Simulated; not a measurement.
# AlNH₃ (quartet): PBE0, B3LYP, r2SCANh over a scan of the distance Al1–H4 along a hydrogen transfer, cc-pVDZ, part 2 of 3

Gaussian basis; cc-pVDZ, all electrons in the functionals. Earlier steps stand in the parts before.

### 11 B3LYP, 1.475 Å

in.yaml

```yaml
crystal:
  periodic: [false, false, false]
  atoms:
    - {symbol: Al, position_ang: [-1.054359, 0.000000, 0.000000]}
    - {symbol: H, position_ang: [-1.847283, 1.373384, 0.000000]}
    - {symbol: H, position_ang: [-1.847283, -1.373384, 0.000000]}
    - {symbol: H, position_ang: [0.420641, 0.000000, 0.000000]}
    - {symbol: N, position_ang: [2.266641, 0.000000, 0.000000]}
basis:
  gaussian: {orbitals: cc-pVDZ}
magnetization: {spin_polarized: true, initial_magnetization: 3}
hamiltonian: {xc: {name: B3LYP}}
```

Launch:

```bash
dft run in.yaml --threads 1 --pin off --events-out ev --progress --plain --max-ram 2393MiB
```

The program printed (excerpt; [...] marks lines left out):

```text
Functional definition: B3LYP
  name "B3LYP"
  cite "Stephens, Devlin, Chabalowski & Frisch, J. Phys. Chem. 98, 11623 (1994) doi:10.1021/j100096a001"
  cite "Becke, Phys. Rev. A 38, 3098 (1988) doi:10.1103/PhysRevA.38.3098"
  cite "Lee, Yang & Parr, Phys. Rev. B 37, 785 (1988) doi:10.1103/PhysRevB.37.785"
  cite "Vosko, Wilk & Nusair, Can. J. Phys. 58, 1200 (1980) doi:10.1139/p80-159"
[...]
444 factors; integrals over basis functions are off by at most 1.8e-3 eV
[...]
mean field -8130.64214258 eV, -298.7955875928 hartree, gradient 3.5e-5 eV, S^2 3.753562; 0 other end points of the search recorded, 0 dependent functions left out
reference -8130.64236891 eV, -298.7955959101 hartree; 13, 10 occupied and 34, 37 virtual orbitals, 444 factors
Total energy: -8130.64236891 eV, -298.7955959101 hartree
```

Wall time 1.4 s (1 thread of Arm Neoverse V2, shared host).

From the report: ⟨S²⟩ of the determinant 3.754 (pure quartet: 3.75).

### 12 B3LYP, 1.586 Å

in.yaml

```yaml
crystal:
  periodic: [false, false, false]
  atoms:
    - {symbol: Al, position_ang: [-1.056898, 0.000000, 0.000000]}
    - {symbol: H, position_ang: [-1.849822, 1.373384, 0.000000]}
    - {symbol: H, position_ang: [-1.849822, -1.373384, 0.000000]}
    - {symbol: H, position_ang: [0.528950, 0.000000, 0.000000]}
    - {symbol: N, position_ang: [2.264102, 0.000000, 0.000000]}
basis:
  gaussian: {orbitals: cc-pVDZ}
magnetization: {spin_polarized: true, initial_magnetization: 3}
hamiltonian: {xc: {name: B3LYP}}
```

The command is unchanged.

The program printed (excerpt; [...] marks lines left out):

```text
Functional definition: B3LYP
  name "B3LYP"
  cite "Stephens, Devlin, Chabalowski & Frisch, J. Phys. Chem. 98, 11623 (1994) doi:10.1021/j100096a001"
  cite "Becke, Phys. Rev. A 38, 3098 (1988) doi:10.1103/PhysRevA.38.3098"
  cite "Lee, Yang & Parr, Phys. Rev. B 37, 785 (1988) doi:10.1103/PhysRevB.37.785"
  cite "Vosko, Wilk & Nusair, Can. J. Phys. 58, 1200 (1980) doi:10.1139/p80-159"
[...]
446 factors; integrals over basis functions are off by at most 2.1e-3 eV
[...]
mean field -8130.71770246 eV, -298.7983643669 hartree, gradient 7.2e-5 eV, S^2 3.754918; 0 other end points of the search recorded, 0 dependent functions left out
reference -8130.71792809 eV, -298.7983726587 hartree; 13, 10 occupied and 34, 37 virtual orbitals, 446 factors
Total energy: -8130.71792809 eV, -298.7983726587 hartree
```

It took 1.4 s on 1 thread of Arm Neoverse V2, shared host.

From the report: ⟨S²⟩ of the determinant 3.755 (pure quartet: 3.75).

### 13 B3LYP, 1.685 Å

in.yaml

```yaml
crystal:
  periodic: [false, false, false]
  atoms:
    - {symbol: Al, position_ang: [-1.059169, 0.000000, 0.000000]}
    - {symbol: H, position_ang: [-1.852092, 1.373384, 0.000000]}
    - {symbol: H, position_ang: [-1.852092, -1.373384, 0.000000]}
    - {symbol: H, position_ang: [0.625831, 0.000000, 0.000000]}
    - {symbol: N, position_ang: [2.261831, 0.000000, 0.000000]}
basis:
  gaussian: {orbitals: cc-pVDZ}
magnetization: {spin_polarized: true, initial_magnetization: 3}
hamiltonian: {xc: {name: B3LYP}}
```

Launched as before.

The program printed (excerpt; [...] marks lines left out):

```text
Functional definition: B3LYP
  name "B3LYP"
  cite "Stephens, Devlin, Chabalowski & Frisch, J. Phys. Chem. 98, 11623 (1994) doi:10.1021/j100096a001"
  cite "Becke, Phys. Rev. A 38, 3098 (1988) doi:10.1103/PhysRevA.38.3098"
  cite "Lee, Yang & Parr, Phys. Rev. B 37, 785 (1988) doi:10.1103/PhysRevB.37.785"
  cite "Vosko, Wilk & Nusair, Can. J. Phys. 58, 1200 (1980) doi:10.1139/p80-159"
[...]
446 factors; integrals over basis functions are off by at most 2.0e-3 eV
[...]
mean field -8130.67198415 eV, -298.7966842502 hartree, gradient 9.7e-6 eV, S^2 3.757248; 0 other end points of the search recorded, 0 dependent functions left out
reference -8130.67220868 eV, -298.7966925015 hartree; 13, 10 occupied and 34, 37 virtual orbitals, 446 factors
Total energy: -8130.67220868 eV, -298.7966925015 hartree
```

Wall time 1.4 s (1 thread of Arm Neoverse V2, shared host).

From the report: ⟨S²⟩ of the determinant 3.757 (pure quartet: 3.75).

From 1.586 Å: +4.4 kJ/mol.

### 14 B3LYP, 1.784 Å

in.yaml

```yaml
crystal:
  periodic: [false, false, false]
  atoms:
    - {symbol: Al, position_ang: [-1.061436, 0.000000, 0.000000]}
    - {symbol: H, position_ang: [-1.854360, 1.373384, 0.000000]}
    - {symbol: H, position_ang: [-1.854360, -1.373384, 0.000000]}
    - {symbol: H, position_ang: [0.722564, 0.000000, 0.000000]}
    - {symbol: N, position_ang: [2.259564, 0.000000, 0.000000]}
basis:
  gaussian: {orbitals: cc-pVDZ}
magnetization: {spin_polarized: true, initial_magnetization: 3}
hamiltonian: {xc: {name: B3LYP}}
```

The command is unchanged.

The program printed (excerpt; [...] marks lines left out):

```text
Functional definition: B3LYP
  name "B3LYP"
  cite "Stephens, Devlin, Chabalowski & Frisch, J. Phys. Chem. 98, 11623 (1994) doi:10.1021/j100096a001"
  cite "Becke, Phys. Rev. A 38, 3098 (1988) doi:10.1103/PhysRevA.38.3098"
  cite "Lee, Yang & Parr, Phys. Rev. B 37, 785 (1988) doi:10.1103/PhysRevB.37.785"
  cite "Vosko, Wilk & Nusair, Can. J. Phys. 58, 1200 (1980) doi:10.1139/p80-159"
[...]
448 factors; integrals over basis functions are off by at most 1.7e-3 eV
[...]
mean field -8130.59047256 eV, -298.7936887544 hartree, gradient 1.4e-5 eV, S^2 3.760764; 0 other end points of the search recorded, 0 dependent functions left out
reference -8130.59069593 eV, -298.7936969632 hartree; 13, 10 occupied and 34, 37 virtual orbitals, 448 factors
Total energy: -8130.59069593 eV, -298.7936969632 hartree
```

It took 1.4 s on 1 thread of Arm Neoverse V2, shared host.

From the report: ⟨S²⟩ of the determinant 3.761 (pure quartet: 3.75).

From 1.586 Å: +12.3 kJ/mol.

### 15 B3LYP, 1.884 Å

in.yaml

```yaml
crystal:
  periodic: [false, false, false]
  atoms:
    - {symbol: Al, position_ang: [-1.063726, 0.000000, 0.000000]}
    - {symbol: H, position_ang: [-1.856650, 1.373384, 0.000000]}
    - {symbol: H, position_ang: [-1.856650, -1.373384, 0.000000]}
    - {symbol: H, position_ang: [0.820274, 0.000000, 0.000000]}
    - {symbol: N, position_ang: [2.257274, 0.000000, 0.000000]}
basis:
  gaussian: {orbitals: cc-pVDZ}
magnetization: {spin_polarized: true, initial_magnetization: 3}
hamiltonian: {xc: {name: B3LYP}}
```

Launched as before.

The program printed (excerpt; [...] marks lines left out):

```text
Functional definition: B3LYP
  name "B3LYP"
  cite "Stephens, Devlin, Chabalowski & Frisch, J. Phys. Chem. 98, 11623 (1994) doi:10.1021/j100096a001"
  cite "Becke, Phys. Rev. A 38, 3098 (1988) doi:10.1103/PhysRevA.38.3098"
  cite "Lee, Yang & Parr, Phys. Rev. B 37, 785 (1988) doi:10.1103/PhysRevB.37.785"
  cite "Vosko, Wilk & Nusair, Can. J. Phys. 58, 1200 (1980) doi:10.1139/p80-159"
[...]
448 factors; integrals over basis functions are off by at most 1.2e-3 eV
[...]
mean field -8130.53677174 eV, -298.7917152858 hartree, gradient 1.7e-5 eV, S^2 3.764144; 0 other end points of the search recorded, 0 dependent functions left out
reference -8130.53699447 eV, -298.7917234707 hartree; 13, 10 occupied and 34, 37 virtual orbitals, 448 factors
Total energy: -8130.53699447 eV, -298.7917234707 hartree
```

Wall time 1.4 s (1 thread of Arm Neoverse V2, shared host).

From the report: ⟨S²⟩ of the determinant 3.764 (pure quartet: 3.75).

From 1.586 Å: +17.5 kJ/mol.

### 16 B3LYP, 1.983 Å

in.yaml

```yaml
crystal:
  periodic: [false, false, false]
  atoms:
    - {symbol: Al, position_ang: [-1.065993, 0.000000, 0.000000]}
    - {symbol: H, position_ang: [-1.858917, 1.373384, 0.000000]}
    - {symbol: H, position_ang: [-1.858917, -1.373384, 0.000000]}
    - {symbol: H, position_ang: [0.917007, 0.000000, 0.000000]}
    - {symbol: N, position_ang: [2.255007, 0.000000, 0.000000]}
basis:
  gaussian: {orbitals: cc-pVDZ}
magnetization: {spin_polarized: true, initial_magnetization: 3}
hamiltonian: {xc: {name: B3LYP}}
```

Same command.

The program printed (excerpt; [...] marks lines left out):

```text
Functional definition: B3LYP
  name "B3LYP"
  cite "Stephens, Devlin, Chabalowski & Frisch, J. Phys. Chem. 98, 11623 (1994) doi:10.1021/j100096a001"
  cite "Becke, Phys. Rev. A 38, 3098 (1988) doi:10.1103/PhysRevA.38.3098"
  cite "Lee, Yang & Parr, Phys. Rev. B 37, 785 (1988) doi:10.1103/PhysRevB.37.785"
  cite "Vosko, Wilk & Nusair, Can. J. Phys. 58, 1200 (1980) doi:10.1139/p80-159"
[...]
446 factors; integrals over basis functions are off by at most 1.6e-3 eV
[...]
mean field -8130.55945270 eV, -298.7925487956 hartree, gradient 1.7e-5 eV, S^2 3.764688; 0 other end points of the search recorded, 0 dependent functions left out
reference -8130.55967553 eV, -298.7925569844 hartree; 13, 10 occupied and 34, 37 virtual orbitals, 446 factors
Total energy: -8130.55967553 eV, -298.7925569844 hartree
```

Run time: 1.4 s. Hardware: 1 thread of Arm Neoverse V2, shared host.

From the report: ⟨S²⟩ of the determinant 3.765 (pure quartet: 3.75).

From 1.586 Å: +15.3 kJ/mol.

### 17 B3LYP, 2.082 Å

in.yaml

```yaml
crystal:
  periodic: [false, false, false]
  atoms:
    - {symbol: Al, position_ang: [-1.068260, 0.000000, 0.000000]}
    - {symbol: H, position_ang: [-1.861184, 1.373384, 0.000000]}
    - {symbol: H, position_ang: [-1.861184, -1.373384, 0.000000]}
    - {symbol: H, position_ang: [1.013740, 0.000000, 0.000000]}
    - {symbol: N, position_ang: [2.252740, 0.000000, 0.000000]}
basis:
  gaussian: {orbitals: cc-pVDZ}
magnetization: {spin_polarized: true, initial_magnetization: 3}
hamiltonian: {xc: {name: B3LYP}}
```

Launched as before.

The program printed (excerpt; [...] marks lines left out):

```text
Functional definition: B3LYP
  name "B3LYP"
  cite "Stephens, Devlin, Chabalowski & Frisch, J. Phys. Chem. 98, 11623 (1994) doi:10.1021/j100096a001"
  cite "Becke, Phys. Rev. A 38, 3098 (1988) doi:10.1103/PhysRevA.38.3098"
  cite "Lee, Yang & Parr, Phys. Rev. B 37, 785 (1988) doi:10.1103/PhysRevB.37.785"
  cite "Vosko, Wilk & Nusair, Can. J. Phys. 58, 1200 (1980) doi:10.1139/p80-159"
[...]
446 factors; integrals over basis functions are off by at most 1.4e-3 eV
[...]
mean field -8130.66072011 eV, -298.7962703042 hartree, gradient 8.3e-5 eV, S^2 3.762133; 0 other end points of the search recorded, 0 dependent functions left out
reference -8130.66094350 eV, -298.7962785137 hartree; 13, 10 occupied and 34, 37 virtual orbitals, 446 factors
Total energy: -8130.66094350 eV, -298.7962785137 hartree
```

Run time: 1.4 s. Hardware: 1 thread of Arm Neoverse V2, shared host.

From the report: ⟨S²⟩ of the determinant 3.762 (pure quartet: 3.75).

From 1.586 Å: +5.5 kJ/mol.

### 18 B3LYP, 2.182 Å

in.yaml

```yaml
crystal:
  periodic: [false, false, false]
  atoms:
    - {symbol: Al, position_ang: [-1.070551, 0.000000, 0.000000]}
    - {symbol: H, position_ang: [-1.863474, 1.373384, 0.000000]}
    - {symbol: H, position_ang: [-1.863474, -1.373384, 0.000000]}
    - {symbol: H, position_ang: [1.111449, 0.000000, 0.000000]}
    - {symbol: N, position_ang: [2.250449, 0.000000, 0.000000]}
basis:
  gaussian: {orbitals: cc-pVDZ}
magnetization: {spin_polarized: true, initial_magnetization: 3}
hamiltonian: {xc: {name: B3LYP}}
```

The command is unchanged.

The program printed (excerpt; [...] marks lines left out):

```text
Functional definition: B3LYP
  name "B3LYP"
  cite "Stephens, Devlin, Chabalowski & Frisch, J. Phys. Chem. 98, 11623 (1994) doi:10.1021/j100096a001"
  cite "Becke, Phys. Rev. A 38, 3098 (1988) doi:10.1103/PhysRevA.38.3098"
  cite "Lee, Yang & Parr, Phys. Rev. B 37, 785 (1988) doi:10.1103/PhysRevB.37.785"
  cite "Vosko, Wilk & Nusair, Can. J. Phys. 58, 1200 (1980) doi:10.1139/p80-159"
[...]
448 factors; integrals over basis functions are off by at most 1.0e-3 eV
[...]
mean field -8130.77983106 eV, -298.8006475509 hartree, gradient 5.5e-5 eV, S^2 3.759018; 0 other end points of the search recorded, 0 dependent functions left out
reference -8130.78005504 eV, -298.8006557819 hartree; 13, 10 occupied and 34, 37 virtual orbitals, 448 factors
Total energy: -8130.78005504 eV, -298.8006557819 hartree
```

It took 1.4 s on 1 thread of Arm Neoverse V2, shared host.

From the report: ⟨S²⟩ of the determinant 3.759 (pure quartet: 3.75).

From 1.586 Å: -6.0 kJ/mol.

### 19 B3LYP, 2.281 Å

in.yaml

```yaml
crystal:
  periodic: [false, false, false]
  atoms:
    - {symbol: Al, position_ang: [-1.072818, 0.000000, 0.000000]}
    - {symbol: H, position_ang: [-1.865742, 1.373384, 0.000000]}
    - {symbol: H, position_ang: [-1.865742, -1.373384, 0.000000]}
    - {symbol: H, position_ang: [1.208182, 0.000000, 0.000000]}
    - {symbol: N, position_ang: [2.248182, 0.000000, 0.000000]}
basis:
  gaussian: {orbitals: cc-pVDZ}
magnetization: {spin_polarized: true, initial_magnetization: 3}
hamiltonian: {xc: {name: B3LYP}}
```

Same command.

The program printed (excerpt; [...] marks lines left out):

```text
Functional definition: B3LYP
  name "B3LYP"
  cite "Stephens, Devlin, Chabalowski & Frisch, J. Phys. Chem. 98, 11623 (1994) doi:10.1021/j100096a001"
  cite "Becke, Phys. Rev. A 38, 3098 (1988) doi:10.1103/PhysRevA.38.3098"
  cite "Lee, Yang & Parr, Phys. Rev. B 37, 785 (1988) doi:10.1103/PhysRevB.37.785"
  cite "Vosko, Wilk & Nusair, Can. J. Phys. 58, 1200 (1980) doi:10.1139/p80-159"
[...]
446 factors; integrals over basis functions are off by at most 1.6e-3 eV
[...]
mean field -8130.78220872 eV, -298.8007349282 hartree, gradient 3.7e-5 eV, S^2 3.756995; 0 other end points of the search recorded, 0 dependent functions left out
reference -8130.78243318 eV, -298.8007431770 hartree; 13, 10 occupied and 34, 37 virtual orbitals, 446 factors
Total energy: -8130.78243318 eV, -298.8007431770 hartree
```

Run time: 1.4 s. Hardware: 1 thread of Arm Neoverse V2, shared host.

From the report: ⟨S²⟩ of the determinant 3.757 (pure quartet: 3.75).

From 1.586 Å: -6.2 kJ/mol.

### 20 r2SCANh, 1.475 Å

in.yaml

```yaml
crystal:
  periodic: [false, false, false]
  atoms:
    - {symbol: Al, position_ang: [-1.054359, 0.000000, 0.000000]}
    - {symbol: H, position_ang: [-1.847283, 1.373384, 0.000000]}
    - {symbol: H, position_ang: [-1.847283, -1.373384, 0.000000]}
    - {symbol: H, position_ang: [0.420641, 0.000000, 0.000000]}
    - {symbol: N, position_ang: [2.266641, 0.000000, 0.000000]}
basis:
  gaussian: {orbitals: cc-pVDZ}
magnetization: {spin_polarized: true, initial_magnetization: 3}
hamiltonian: {xc: {name: r2SCANh}}
```

Same command.

The program printed (excerpt; [...] marks lines left out):

```text
Functional definition: r2SCANh
  name "r2SCANh"
  cite "Bursch, Neugebauer, Ehlert & Grimme, J. Chem. Phys. 156, 134105 (2022) doi:10.1063/5.0086040"
  cite "Furness, Kaplan, Ning, Perdew & Sun, J. Phys. Chem. Lett. 11, 8208 (2020) doi:10.1021/acs.jpclett.0c02405"
  cite "Furness, Kaplan, Ning, Perdew & Sun, J. Phys. Chem. Lett. 11, 9248 (2020) doi:10.1021/acs.jpclett.0c03077"
  parent r2scan
[...]
444 factors; integrals over basis functions are off by at most 1.8e-3 eV
[...]
mean field -8128.32558594 eV, -298.7104557065 hartree, gradient 6.4e-5 eV, S^2 3.755437; 0 other end points of the search recorded, 0 dependent functions left out
reference -8128.32559885 eV, -298.7104561808 hartree; 13, 10 occupied and 34, 37 virtual orbitals, 444 factors
Total energy: -8128.32559885 eV, -298.7104561808 hartree
```

Run time: 2.6 s. Hardware: 1 thread of Arm Neoverse V2, shared host.

From the report: ⟨S²⟩ of the determinant 3.755 (pure quartet: 3.75).

### 21 r2SCANh, 1.586 Å

in.yaml

```yaml
crystal:
  periodic: [false, false, false]
  atoms:
    - {symbol: Al, position_ang: [-1.056898, 0.000000, 0.000000]}
    - {symbol: H, position_ang: [-1.849822, 1.373384, 0.000000]}
    - {symbol: H, position_ang: [-1.849822, -1.373384, 0.000000]}
    - {symbol: H, position_ang: [0.528950, 0.000000, 0.000000]}
    - {symbol: N, position_ang: [2.264102, 0.000000, 0.000000]}
basis:
  gaussian: {orbitals: cc-pVDZ}
magnetization: {spin_polarized: true, initial_magnetization: 3}
hamiltonian: {xc: {name: r2SCANh}}
```

Same command.

The program printed (excerpt; [...] marks lines left out):

```text
Functional definition: r2SCANh
  name "r2SCANh"
  cite "Bursch, Neugebauer, Ehlert & Grimme, J. Chem. Phys. 156, 134105 (2022) doi:10.1063/5.0086040"
  cite "Furness, Kaplan, Ning, Perdew & Sun, J. Phys. Chem. Lett. 11, 8208 (2020) doi:10.1021/acs.jpclett.0c02405"
  cite "Furness, Kaplan, Ning, Perdew & Sun, J. Phys. Chem. Lett. 11, 9248 (2020) doi:10.1021/acs.jpclett.0c03077"
  parent r2scan
[...]
446 factors; integrals over basis functions are off by at most 2.1e-3 eV
[...]
mean field -8128.40300061 eV, -298.7133006428 hartree, gradient 2.2e-5 eV, S^2 3.757558; 0 other end points of the search recorded, 0 dependent functions left out
reference -8128.40301352 eV, -298.7133011172 hartree; 13, 10 occupied and 34, 37 virtual orbitals, 446 factors
Total energy: -8128.40301352 eV, -298.7133011172 hartree
```

Wall time 2.6 s (1 thread of Arm Neoverse V2, shared host).

From the report: ⟨S²⟩ of the determinant 3.758 (pure quartet: 3.75).

### 22 r2SCANh, 1.685 Å

in.yaml

```yaml
crystal:
  periodic: [false, false, false]
  atoms:
    - {symbol: Al, position_ang: [-1.059169, 0.000000, 0.000000]}
    - {symbol: H, position_ang: [-1.852092, 1.373384, 0.000000]}
    - {symbol: H, position_ang: [-1.852092, -1.373384, 0.000000]}
    - {symbol: H, position_ang: [0.625831, 0.000000, 0.000000]}
    - {symbol: N, position_ang: [2.261831, 0.000000, 0.000000]}
basis:
  gaussian: {orbitals: cc-pVDZ}
magnetization: {spin_polarized: true, initial_magnetization: 3}
hamiltonian: {xc: {name: r2SCANh}}
```

Launched as before.

The program printed (excerpt; [...] marks lines left out):

```text
Functional definition: r2SCANh
  name "r2SCANh"
  cite "Bursch, Neugebauer, Ehlert & Grimme, J. Chem. Phys. 156, 134105 (2022) doi:10.1063/5.0086040"
  cite "Furness, Kaplan, Ning, Perdew & Sun, J. Phys. Chem. Lett. 11, 8208 (2020) doi:10.1021/acs.jpclett.0c02405"
  cite "Furness, Kaplan, Ning, Perdew & Sun, J. Phys. Chem. Lett. 11, 9248 (2020) doi:10.1021/acs.jpclett.0c03077"
  parent r2scan
[...]
446 factors; integrals over basis functions are off by at most 2.0e-3 eV
[...]
mean field -8128.36002389 eV, -298.7117212775 hartree, gradient 1.9e-5 eV, S^2 3.761021; 0 other end points of the search recorded, 0 dependent functions left out
reference -8128.36003681 eV, -298.7117217523 hartree; 13, 10 occupied and 34, 37 virtual orbitals, 446 factors
Total energy: -8128.36003681 eV, -298.7117217523 hartree
```

It took 2.6 s on 1 thread of Arm Neoverse V2, shared host.

From the report: ⟨S²⟩ of the determinant 3.761 (pure quartet: 3.75).

From 1.586 Å: +4.1 kJ/mol.

### 23 r2SCANh, 1.784 Å

in.yaml

```yaml
crystal:
  periodic: [false, false, false]
  atoms:
    - {symbol: Al, position_ang: [-1.061436, 0.000000, 0.000000]}
    - {symbol: H, position_ang: [-1.854360, 1.373384, 0.000000]}
    - {symbol: H, position_ang: [-1.854360, -1.373384, 0.000000]}
    - {symbol: H, position_ang: [0.722564, 0.000000, 0.000000]}
    - {symbol: N, position_ang: [2.259564, 0.000000, 0.000000]}
basis:
  gaussian: {orbitals: cc-pVDZ}
magnetization: {spin_polarized: true, initial_magnetization: 3}
hamiltonian: {xc: {name: r2SCANh}}
```

The command is unchanged.

The program printed (excerpt; [...] marks lines left out):

```text
Functional definition: r2SCANh
  name "r2SCANh"
  cite "Bursch, Neugebauer, Ehlert & Grimme, J. Chem. Phys. 156, 134105 (2022) doi:10.1063/5.0086040"
  cite "Furness, Kaplan, Ning, Perdew & Sun, J. Phys. Chem. Lett. 11, 8208 (2020) doi:10.1021/acs.jpclett.0c02405"
  cite "Furness, Kaplan, Ning, Perdew & Sun, J. Phys. Chem. Lett. 11, 9248 (2020) doi:10.1021/acs.jpclett.0c03077"
  parent r2scan
[...]
448 factors; integrals over basis functions are off by at most 1.7e-3 eV
[...]
mean field -8128.27920499 eV, -298.7087512379 hartree, gradient 1.8e-5 eV, S^2 3.766079; 0 other end points of the search recorded, 0 dependent functions left out
reference -8128.27921795 eV, -298.7087517142 hartree; 13, 10 occupied and 34, 37 virtual orbitals, 448 factors
Total energy: -8128.27921795 eV, -298.7087517142 hartree
```

It took 2.9 s on 1 thread of Arm Neoverse V2, shared host.

From the report: ⟨S²⟩ of the determinant 3.766 (pure quartet: 3.75).

From 1.586 Å: +11.9 kJ/mol.

### 24 r2SCANh, 1.884 Å

in.yaml

```yaml
crystal:
  periodic: [false, false, false]
  atoms:
    - {symbol: Al, position_ang: [-1.063726, 0.000000, 0.000000]}
    - {symbol: H, position_ang: [-1.856650, 1.373384, 0.000000]}
    - {symbol: H, position_ang: [-1.856650, -1.373384, 0.000000]}
    - {symbol: H, position_ang: [0.820274, 0.000000, 0.000000]}
    - {symbol: N, position_ang: [2.257274, 0.000000, 0.000000]}
basis:
  gaussian: {orbitals: cc-pVDZ}
magnetization: {spin_polarized: true, initial_magnetization: 3}
hamiltonian: {xc: {name: r2SCANh}}
```

Launched as before.

The program printed (excerpt; [...] marks lines left out):

```text
Functional definition: r2SCANh
  name "r2SCANh"
  cite "Bursch, Neugebauer, Ehlert & Grimme, J. Chem. Phys. 156, 134105 (2022) doi:10.1063/5.0086040"
  cite "Furness, Kaplan, Ning, Perdew & Sun, J. Phys. Chem. Lett. 11, 8208 (2020) doi:10.1021/acs.jpclett.0c02405"
  cite "Furness, Kaplan, Ning, Perdew & Sun, J. Phys. Chem. Lett. 11, 9248 (2020) doi:10.1021/acs.jpclett.0c03077"
  parent r2scan
[...]
448 factors; integrals over basis functions are off by at most 1.2e-3 eV
[...]
mean field -8128.22187656 eV, -298.7066444568 hartree, gradient 6.0e-6 eV, S^2 3.771125; 0 other end points of the search recorded, 0 dependent functions left out
reference -8128.22188960 eV, -298.7066449363 hartree; 13, 10 occupied and 34, 37 virtual orbitals, 448 factors
Total energy: -8128.22188960 eV, -298.7066449363 hartree
```

It took 2.9 s on 1 thread of Arm Neoverse V2, shared host.

From the report: ⟨S²⟩ of the determinant 3.771 (pure quartet: 3.75).

From 1.586 Å: +17.5 kJ/mol.

(Continued in part 3 of 3.)
